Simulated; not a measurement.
**H₃O (doublet): one geometry, many settings at distance H1–H2 along a hydrogen transfer = 0.693 Å**

Aim: run H₃O (doublet) at one geometry under a spread of methods and options, and see what each costs and gives.

Method: the settings change from run to run; program: unnamed code, Gaussian basis.

8 further runs of the same task are left out: 6 that didn't finish, 2 set aside as unsound or not needed.

### Step 1. The system

The geometry derives from fragments relaxed apart (PBE0/def2-TZVP) and kept rigid, so it is no stationary point. A hydrogen atom is moved between rigid fragments.

4 atoms, charge 0, spin multiplicity 2.

Atoms are counted from 1 here; the program's logs count them from 0.

Bond lengths: H1–H2 0.693 Å, H2–O3 1.259 Å, O3–H4 0.973 Å. Angles: H1–H2–O3 180.0°, H2–O3–H4 105.0°.

### Step 2. NEVPT2(5,3)/6-31++G**

Input file in.yaml:

```yaml
crystal:
  periodic: [false, false, false]
  atoms:
    - {symbol: H, position_ang: [-1.795211, 0.049803, 0.000000]}
    - {symbol: H, position_ang: [-1.102211, 0.049803, 0.000000]}
    - {symbol: O, position_ang: [0.156789, 0.049803, 0.000000]}
    - {symbol: H, position_ang: [0.408648, -0.890147, 0.000000]}
basis:
  gaussian: {orbitals: "6-31++G**"}
magnetization: {spin_polarized: false, initial_magnetization: 1}
correlation: {method: sc_nevpt2, electrons: valence, active_space: {window: {electrons: 5, orbitals: 3}}}
```

Started as:

```bash
dft run in.yaml --threads 1 --pin off --events-out ev --progress --plain --max-ram 2393MiB
```

Output:

```text
Functional definition: HF
  name "HF"
  cite "Fock, Z. Phys. 61, 126 (1930) doi:10.1007/BF01340294"
  parent pbe
  exchange = exact_x
  correlation = 0
336 factors; integrals over basis functions are off by at most 1.6e-3 eV
mean field evaluation 1: about -2078.7087 eV, gradient 2.6e1 eV
mean field evaluation 2: about -2078.7101 eV, gradient 2.6e1 eV
mean field evaluation 4: about -2080.6729 eV, gradient 2.5e0 eV
mean field evaluation 8: about -2080.8239 eV, gradient 2.1e-1 eV
mean field evaluation 16: about -2079.9316 eV, gradient 3.3e-4 eV
mean field evaluation 32: about -2080.8218 eV, gradient 5.3e-1 eV
mean field -2080.82477272 eV, -76.4688999637 hartree, gradient 5.2e-6 eV, S^2 0.750000; 6 other end points of the search recorded, 0 dependent functions left out
reference -2080.82477272 eV, -76.4688999637 hartree; 6, 5 occupied and 31, 32 virtual orbitals, 336 factors
state -2080.82477272 eV, -76.4688999637 hartree
state -2080.82477272 eV, -76.4688999637 hartree; corrected -2086.20788262 eV, -76.6667256037 hartree
WARN: 2 active orbitals are nearly empty or full. The corrections depend on them more than the energy does, and are more stable in an active space without them
Total energy: -2086.20788262 eV, -76.6667256037 hartree
```

Run time: 0.33 s. Hardware: 1 thread of AMD EPYC 9R45, shared host.

From the report: 2 determinants; active occupations 2.00, 2.00, 1.00. The report marks this result as in doubt.

### Step 3. CCSD(T) on ROHF/def2-mTZVP

in.yaml, as its differences from that of step 2:

```diff
@@ -8,4 +8,6 @@
 basis:
-  gaussian: {orbitals: "6-31++G**"}
+  gaussian: {orbitals: def2-mTZVP}
 magnetization: {spin_polarized: false, initial_magnetization: 1}
-correlation: {method: sc_nevpt2, electrons: valence, active_space: {window: {electrons: 5, orbitals: 3}}}
+correlation: {method: ccsd_t, electrons: outside_noble_gas}
+scf: {lower_state_search: off}
+output: {forces: true}
```

The command is unchanged.

Output (excerpt; [...] marks lines left out):

```text
Functional definition: HF
  name "HF"
  cite "Fock, Z. Phys. 61, 126 (1930) doi:10.1007/BF01340294"
  parent pbe
[...]
321 factors; integrals over basis functions are off by at most 1.3e-3 eV
[...]
mean field -2081.37082261 eV, -76.4889669269 hartree, gradient 4.3e-6 eV, S^2 0.750000; 0 other end points of the search recorded, 0 dependent functions left out
1 core orbitals not correlated: weight in the atoms' cores, before any rotation towards them, 1.000 or more for the frozen orbitals, at most 0.000 for the correlated occupied ones
reference -2081.37082261 eV, -76.4889669269 hartree; 5, 4 occupied and 27, 28 virtual orbitals, 321 factors
second order -5.38791741 eV of doubles, -0.13456800 eV of singles
cycle   1  -5.76778834 eV  change   -2.4e-1 eV  update   7.0e-2
[...]
cycle  14  -6.08781210 eV  change    8.0e-7 eV  update   3.1e-7
perturbative correction -0.13742357 eV, -0.0050502230 hartree
[...]
Total energy: -2087.59605827 eV, -76.7177401181 hartree
Atom 0 at    -1.795211     0.049803     0.000000 Å, force    -5.138791    -0.174676    -0.000000 eV/Å
Atom 1 at    -1.102211     0.049803     0.000000 Å, force     3.592937    -0.035950     0.000000 eV/Å
Atom 2 at     0.156789     0.049803     0.000000 Å, force     1.818235     0.727602     0.000000 eV/Å
Atom 3 at     0.408648    -0.890147     0.000000 Å, force    -0.272380    -0.516976     0.000000 eV/Å
Dipole moment:    -0.052903    -0.310201    -0.000000 e Å
Checks for a lower state left out: starts, cluster_reference, orbital_swaps, neighbouring_geometries, increment
```

It took 0.99 s on 1 thread of AMD EPYC 9R45, shared host.

From the report: correlation -6.2252 eV; T1 0.039; largest double amplitude 0.05.

### Step 4. BCCD(T)/STO-3G

Input file in.yaml:

```yaml
crystal:
  periodic: [false, false, false]
  atoms:
    - {symbol: H, position_ang: [-1.795211, 0.049803, 0.000000]}
    - {symbol: H, position_ang: [-1.102211, 0.049803, 0.000000]}
    - {symbol: O, position_ang: [0.156789, 0.049803, 0.000000]}
    - {symbol: H, position_ang: [0.408648, -0.890147, 0.000000]}
basis:
  gaussian: {orbitals: STO-3G}
magnetization: {spin_polarized: true, initial_magnetization: 1}
hamiltonian: {xc: {name: PBE}}
correlation: {method: bccd_t, electrons: all}
scf: {lower_state_search: full}
```

The command is unchanged.

Output (excerpt; [...] marks lines left out):

```text
Functional definition: PBE
  name "PBE"
  cite "Perdew, Burke & Ernzerhof, Phys. Rev. Lett. 77, 3865 (1996) doi:10.1103/PhysRevLett.77.3865"
  parent pbe
[...]
104 factors; integrals over basis functions are off by at most 8.1e-6 eV
[...]
mean field -2060.19427726 eV, -75.7107432396 hartree, gradient 1.9e-6 eV, S^2 0.751943; 9 other end points of the search recorded, 0 dependent functions left out
reference -2052.37172458 eV, -75.4232697308 hartree; 6, 5 occupied and 2, 3 virtual orbitals, 104 factors
second order -0.96781826 eV of doubles, -0.17810647 eV of singles
cycle   1  -1.44535051 eV  change   -2.9e-1 eV  update   3.9e-2
[...]
cycle   8  -1.57775872 eV  change    5.1e-6 eV  update   9.0e-6
perturbative correction -0.00272511 eV, -0.0001001459 hartree
Total energy: -2053.95220841 eV, -75.4813514403 hartree
```

Run time: 0.75 s. Hardware: 1 thread of AMD EPYC 9R45, shared host.

From the report: ⟨S²⟩ of the determinant 0.752 (pure doublet: 0.75); correlation -1.5805 eV; largest double amplitude 0.07.

### Step 5. BCCD on UHF/def2-mTZVP

in.yaml, as its differences from that of step 4:

```diff
@@ -8,6 +8,4 @@
 basis:
-  gaussian: {orbitals: STO-3G}
+  gaussian: {orbitals: def2-mTZVP}
 magnetization: {spin_polarized: true, initial_magnetization: 1}
-hamiltonian: {xc: {name: PBE}}
-correlation: {method: bccd_t, electrons: all}
-scf: {lower_state_search: full}
+correlation: {method: bccd, electrons: outside_noble_gas}
```

Launched as before.

Output (excerpt; [...] marks lines left out):

```text
Functional definition: HF
  name "HF"
  cite "Fock, Z. Phys. 61, 126 (1930) doi:10.1007/BF01340294"
  parent pbe
[...]
321 factors; integrals over basis functions are off by at most 1.3e-3 eV
[...]
mean field -2081.61797913 eV, -76.4980497617 hartree, gradient 6.6e-6 eV, S^2 0.774067; 6 other end points of the search recorded, 0 dependent functions left out
determinant -2081.61797913 eV, -76.4980497617 hartree, with singles and doubles -2087.45371314 eV, -76.7125090311 hartree
determinant -2080.59558183 eV, -76.4604773539 hartree, with singles and doubles -2085.98020223 eV, -76.6583585037 hartree
1 core orbitals not correlated: weight in the atoms' cores, before any rotation towards them, 1.000 or more for the frozen orbitals, at most 0.000 for the correlated occupied ones
reference -2081.61797913 eV, -76.4980497617 hartree; 5, 4 occupied and 27, 28 virtual orbitals, 321 factors
second order -5.29734391 eV of doubles, -0.00000000 eV of singles
cycle   1  -5.81243612 eV  change   -1.4e-1 eV  update   1.7e-2
[...]
cycle  10  -5.82548669 eV  change   -2.6e-7 eV  update   9.4e-6
Total energy: -2087.44346582 eV, -76.7121324491 hartree
```

It took 0.81 s on 1 thread of AMD EPYC 9R45, shared host.

From the report: ⟨S²⟩ of the determinant 0.774 (pure doublet: 0.75); correlation -5.8255 eV; largest double amplitude 0.04.

### Step 6. All runs side by side

 † marks a result that the program doubts.

| level | correlated | functions | energy (eV) | time |
| --- | --- | --- | --- | --- |
| NEVPT2(5,3)/6-31++G** † | valence | 37 | -2086.2079 | 0.33 s |
| CCSD(T) on ROHF/def2-mTZVP | outside noble gas | 33 | -2087.5961 | 0.99 s |
| BCCD(T)/STO-3G (on PBE orbitals) | all | 8 | -2053.9522 | 0.75 s |
| BCCD on UHF/def2-mTZVP | outside noble gas | 33 | -2087.4435 | 0.81 s |

### Step 7. What came out

| quantity | value |
| --- | --- |
| runs | 4 |
| quickest | NEVPT2(5,3)/6-31++G** †, 0.33 s |
| slowest | CCSD(T) on ROHF/def2-mTZVP, 0.99 s |

Total energies in different bases, with other cores or another treatment of relativity can't be set against each other. CCSD(T) on ROHF/def2-mTZVP took 3 times as long as NEVPT2(5,3)/6-31++G** †; the jobs differ in more than the method.
